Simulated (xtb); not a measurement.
xtb input (GFN1-xTB):

```bash
xtb mol.xyz --gfn 1 --opt tight --chrg 0 --uhf 0
```
mol.xyz:
```
5

C     -0.00768397     0.00047609     0.45577993
H     -0.02591434     0.00160561     1.53712694
Cl     0.01488659     1.69164517    -0.08530085
Cl     1.45955078    -0.85759891    -0.05828251
Cl    -1.47020100    -0.83430874    -0.10769937
```

Output:

```
-----------------------------------------------------------
     |                   =====================                   |
     |                           x T B                           |
     |                   =====================                   |
     |                         S. Grimme                         |
     |          Mulliken Center for Theoretical Chemistry        |
     |                    University of Bonn                     |
      -----------------------------------------------------------

   xtb is free software: you can redistribute it and/or modify it under
   the terms of the GNU Lesser General Public License as published by
   the Free Software Foundation, either version 3 of the License, or
   (at your option) any later version.

   xtb is distributed in the hope that it will be useful,
   but WITHOUT ANY WARRANTY; without even the implied warranty of
   MERCHANTABILITY or FITNESS FOR A PARTICULAR PURPOSE.  See the
   GNU Lesser General Public License for more details.

   Cite this work as:
   * C. Bannwarth, E. Caldeweyher, S. Ehlert, A. Hansen, P. Pracht,
     J. Seibert, S. Spicher, S. Grimme, WIREs Comput. Mol. Sci., 2020, 11,
     e01493. DOI: 10.1002/wcms.1493

   for GFN2-xTB:
   * C. Bannwarth, S. Ehlert and S. Grimme., J. Chem. Theory Comput., 2019,
     15, 1652-1671. DOI: 10.1021/acs.jctc.8b01176
   for GFN1-xTB:
   * S. Grimme, C. Bannwarth, P. Shushkov, J. Chem. Theory Comput., 2017,
     13, 1989-2009. DOI: 10.1021/acs.jctc.7b00118
   for GFN0-xTB:
   * P. Pracht, E. Caldeweyher, S. Ehlert, S. Grimme, ChemRxiv, 2019, preprint.
     DOI: 10.26434/chemrxiv.8326202.v1
   for GFN-FF:
   * S. Spicher and S. Grimme, Angew. Chem. Int. Ed., 2020, 59, 15665-15673.
     DOI: 10.1002/anie.202004239

   for ALPB and GBSA implicit solvation:
   * S. Ehlert, M. Stahn, S. Spicher, S. Grimme, J. Chem. Theory Comput.,
     2021, 17, 4250-4261. DOI: 10.1021/acs.jctc.1c00471

   for ddCOSMO and CPCM-X implicit solvation:
   * M. Stahn, S. Ehlert, S. Grimme, J. Phys. Chem. A,
     2023, XX, XXXX-XXXX. DOI: 10.1021/acs.jpca.3c04382

   for DFT-D4:
   * E. Caldeweyher, C. Bannwarth and S. Grimme, J. Chem. Phys., 2017,
     147, 034112. DOI: 10.1063/1.4993215
   * E. Caldeweyher, S. Ehlert, A. Hansen, H. Neugebauer, S. Spicher,
     C. Bannwarth and S. Grimme, J. Chem. Phys., 2019, 150, 154122.
     DOI: 10.1063/1.5090222
   * E. Caldeweyher, J.-M. Mewes, S. Ehlert and S. Grimme, Phys. Chem. Chem. Phys.
     2020, 22, 8499-8512. DOI: 10.1039/D0CP00502A

   for sTDA-xTB:
   * S. Grimme and C. Bannwarth, J. Chem. Phys., 2016, 145, 054103.
     DOI: 10.1063/1.4959605

   in the mass-spec context:
   * V. Asgeirsson, C. Bauer and S. Grimme, Chem. Sci., 2017, 8, 4879.
[...]
         :: SCC energy               -15.426523344793 Eh    ::
         :: -> electrostatic           0.011200606151 Eh    ::
         :: repulsion energy           0.036225340367 Eh    ::
         :: dispersion energy         -0.002040577548 Eh    ::
         :: halogen bond corr.         0.000000000000 Eh    ::
         :: add. restraining           0.000000000000 Eh    ::
         :: total charge               0.000000000000 e     ::
         :::::::::::::::::::::::::::::::::::::::::::::::::::::

           -------------------------------------------------
          |                Property Printout                |
           -------------------------------------------------

    * Orbital Energies and Occupations

         #    Occupation            Energy/Eh            Energy/eV
      -------------------------------------------------------------
         1        2.0000           -0.9353018             -25.4509
         2        2.0000           -0.9337928             -25.4098
         3        2.0000           -0.9337928             -25.4098
         4        2.0000           -0.6770852             -18.4244
         5        2.0000           -0.5969808             -16.2447
         6        2.0000           -0.5754949             -15.6600
         7        2.0000           -0.5754949             -15.6600
         8        2.0000           -0.4911919             -13.3660
         9        2.0000           -0.4911919             -13.3660
        10        2.0000           -0.4729270             -12.8690
        11        2.0000           -0.4729270             -12.8690
        12        2.0000           -0.4682119             -12.7407
        13        2.0000           -0.4668570             -12.7038 (HOMO)
        14                         -0.2516828              -6.8486 (LUMO)
        15                         -0.2085394              -5.6746
        16                         -0.2085394              -5.6746
        17                         -0.1185901              -3.2270
        18                         -0.0663106              -1.8044
        19                         -0.0637990              -1.7361
        20                         -0.0637990              -1.7361
        21                         -0.0611369              -1.6636
        22                         -0.0611369              -1.6636
        23                         -0.0589475              -1.6040
        24                         -0.0578939              -1.5754
       ...                                ...                  ...
        33                          0.3183733               8.6634
      -------------------------------------------------------------
                  HL-Gap            0.2151742 Eh            5.8552 eV
             Fermi-level           -0.3592699 Eh           -9.7762 eV

  Mulliken/CM5 charges         n(s)   n(p)   n(d)
     1C     0.25744  0.20897   1.086  2.657  0.000
     2H     0.04785  0.10769   0.952  0.000  0.000
     3Cl   -0.10177 -0.10556   1.947  5.166 -0.012
     4Cl   -0.10177 -0.10556   1.947  5.166 -0.012
     5Cl   -0.10177 -0.10556   1.947  5.166 -0.012

Wiberg/Mayer (AO) data.
Note: The following floating-point exceptions are signalling: IEEE_DENORMAL
normal termination of xtb
largest (>0.10) Wiberg bond orders for each atom

 ---------------------------------------------------------------------------
     #   Z sym  total        # sym  WBO       # sym  WBO       # sym  WBO
 ---------------------------------------------------------------------------
     1   6 C    3.921 --     2 H    0.991     3 Cl   0.976     5 Cl   0.976
                             4 Cl   0.976
     2   1 H    1.033 --     1 C    0.991
     3  17 Cl   1.065 --     1 C    0.976
     4  17 Cl   1.065 --     1 C    0.976
     5  17 Cl   1.065 --     1 C    0.976
 ---------------------------------------------------------------------------

Topologies differ in total number of bonds
Writing topology from bond orders to xtbtopo.mol

 dipole moment from electron density (au)
     X       Y       Z
  -0.0096   0.0006   0.5672  total (Debye):    1.442

           -------------------------------------------------
          |                Geometry Summary                 |
           -------------------------------------------------

      molecular mass/u    :      119.3774894
   center of mass at/Å    :        0.0003378      -0.0000209      -0.0200381
  moments of inertia/u·Å² :        0.1548468E+03   0.1548468E+03   0.2981765E+03
rotational constants/cm⁻¹ :        0.1088665E+00   0.1088665E+00   0.5653576E-01

 * 4 selected distances

     #   Z          #   Z                                           value/Å
     1   6 C        2   1 H                                       1.0890731 (min)
     1   6 C        3  17 Cl                                      1.7621438
     1   6 C        4  17 Cl                                      1.7621438 (max)
     1   6 C        5  17 Cl                                      1.7621438

 * 2 distinct bonds (by element types)

   Z      Z             #   av. dist./Å        max./Å        min./Å
   1 H    6 C           1     1.0890731     1.0890731     1.0890731
   6 C   17 Cl          3     1.7621438     1.7621438     1.7621438

optimized geometry written to: xtbopt.xyz

           -------------------------------------------------
          | TOTAL ENERGY              -15.392338581974 Eh   |
          | GRADIENT NORM               0.000267145581 Eh/α |
          | HOMO-LUMO GAP               5.855189100691 eV   |
           -------------------------------------------------

------------------------------------------------------------------------
------------------------------------------------------------------------
 total:
 SCF:
 ANC optimizer:
```
